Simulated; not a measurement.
# BH4+ (triplet): trial inputs and their diagnosis at distance B1–H5 = 2.774 Å

3 inputs are run for BH4+ (triplet) as typed; the log has to tell whether the result can be used and what must change.

The runs use an electronic-structure code, Gaussian basis; the settings change from run to run.

17 further runs of the same task are left out: 12 that didn't finish, 5 set aside as unsound or not needed.

## (1) The geometry

The geometry derives from a PBE0/def2-TZVP stationary point (not a proven minimum). One bond is set to the value named and the two fragments are kept rigid.

5 atoms, charge 1, spin multiplicity 3.

Atoms are counted from 1 here; the program's logs count them from 0.

Bond lengths: B1–H2 1.256 Å, B1–H3 1.256 Å, B1–H4 1.256 Å. Angles: H2–B1–H3 65.3°, H2–B1–H4 135.2°, H3–B1–H4 135.2°.

As a file:

```xyz
5
charge 1, multiplicity 3
B    -0.03982    0.03995    0.08628
H     0.43265    0.52625    1.14358
H    -0.52561   -0.43093    1.14452
H    -0.51174    0.51136   -0.97800
H     1.03183   -1.03520   -2.23551
```

## (2) Try 1

The input, in.yaml:

```yaml
crystal:
  periodic: [false, false, false]
  atoms:
    - {symbol: B, position_ang: [-0.039823, 0.039953, 0.086278]}
    - {symbol: H, position_ang: [0.432652, 0.526247, 1.143582]}
    - {symbol: H, position_ang: [-0.525613, -0.430932, 1.144523]}
    - {symbol: H, position_ang: [-0.511736, 0.511355, -0.977999]}
    - {symbol: H, position_ang: [1.031829, -1.035197, -2.235509]}
basis:
  gaussian: {orbitals: def2-SVP}
total_charge: 1
magnetization: {spin_polarized: false, initial_magnetization: 2}
correlation: {active_space: {window: {electrons: 4, orbitals: 4}, places: [1, 2]}}
scf: {lower_state_search: full}
```

Launch:

```console
$ dft run in.yaml --threads 1 --pin off --events-out ev --progress --plain --max-ram 2393MiB
```

What it wrote:

```text
Error: invalid value for `correlation.active_space`: name one of window, places and ras
```

Run time: 0.03 s. Hardware: 1 thread of Arm Neoverse V1, shared host.

Diagnosis: The run was refused. The active space is defined twice. To mend it, keep one definition.

## (3) Try 2

The input, in.yaml:

```yaml
crystal:
  periodic: [false, false, false]
  atoms:
    - {symbol: B, position_ang: [-0.039823, 0.039953, 0.086278]}
    - {symbol: H, position_ang: [0.432652, 0.526247, 1.143582]}
    - {symbol: H, position_ang: [-0.525613, -0.430932, 1.144523]}
    - {symbol: H, position_ang: [-0.511736, 0.511355, -0.977999]}
    - {symbol: H, position_ang: [1.031829, -1.035197, -2.235509]}
basis:
  gaussian: {orbitals: cc-pVDZ}
total_charge: 1
magnetization: {spin_polarized: false, initial_magnetization: 2}
hamiltonian: {xc: {name: r2SCAN}}
correlation: {method: fic_mrcisd_q, electrons: valence, diis_vectors: 12}
accuracy: high
output: {forces: true}
```

Launched as before.

What it wrote:

```text
Error: "diis_vectors" apply only to coupled cluster; leave them out
```

Wall time 0.03 s (1 thread of Arm Neoverse V1, shared host).

Diagnosis: The run was refused. It says: «"diis_vectors" apply only to coupled cluster».

## (4) Try 3

The input, in.yaml:

```yaml
crystal:
  periodic: [false, false, false]
  atoms:
    - {symbol: B, position_ang: [-0.021074, 0.021143, 0.045658]}
    - {symbol: H, position_ang: [0.228959, 0.278490, 0.605184]}
    - {symbol: H, position_ang: [-0.278154, -0.228049, 0.605682]}
    - {symbol: H, position_ang: [-0.270811, 0.270609, -0.517557]}
    - {symbol: H, position_ang: [0.546044, -0.547826, -1.183031]}
basis:
  gaussian: {orbitals: 6-31G}
total_charge: 1
magnetization: {spin_polarized: true, initial_magnetization: 2}
correlation: {method: mp2, electrons: outside_noble_gas}
```

Same command.

What it wrote:

```text
Functional definition: HF
  name "HF"
  cite "Fock, Z. Phys. 61, 126 (1930) doi:10.1007/BF01340294"
  parent pbe
  exchange = exact_x
  correlation = 0
254 factors; integrals over basis functions are off by at most 2.5e-4 eV
mean field evaluation 1: about -687.4478 eV, gradient 1.1e1 eV
mean field evaluation 2: about -687.4512 eV, gradient 1.1e1 eV
mean field evaluation 4: about -688.5930 eV, gradient 1.3e0 eV
mean field evaluation 8: about -688.6414 eV, gradient 5.0e-3 eV
mean field -688.64135120 eV, -25.3071028789 hartree, gradient 4.0e-6 eV, S^2 2.007886; 0 other end points of the search recorded, 0 dependent functions left out
1 core orbitals not correlated: weight in the atoms' cores, before any rotation towards them, 1.000 or more for the frozen orbitals, at most 0.000 for the correlated occupied ones
reference -688.64135120 eV, -25.3071028789 hartree; 4, 2 occupied and 12, 14 virtual orbitals, 254 factors
second order -1.04726815 eV of doubles, -0.00000000 eV of singles
Total energy: -689.68861935 eV, -25.3455892735 hartree
```

Wall time 0.09 s (1 thread of Arm Neoverse V1, shared host).

What is wrong: The run converged, which proves nothing about the input. The coordinates are scaled by the bohr-ångström factor. The shortest distance is 0.66 Å, against 1.26 Å in the geometry of step 1. Its energy belongs to another geometry. To mend it, restore the coordinates in ångström.

## (5) How the runs ended

| try | level | ended | cause | time |
| --- | --- | --- | --- | --- |
| 1 | CASSCF(4,4)/def2-SVP | refused | the active space is defined twice | 0.03 s |
| 2 | 'fic_mrcisd_q'/cc-pVDZ | refused | "diis_vectors" apply only to coupled cluster | 0.03 s |
| 3 | MP2 on UHF/6-31G | converged | the coordinates are scaled by the bohr-ångström factor | 0.09 s |

2 refused, 1 converged. The input that converges on a wrong geometry or spin is the dangerous one: no error points at it, so geometry and ⟨S²⟩ have to be checked.
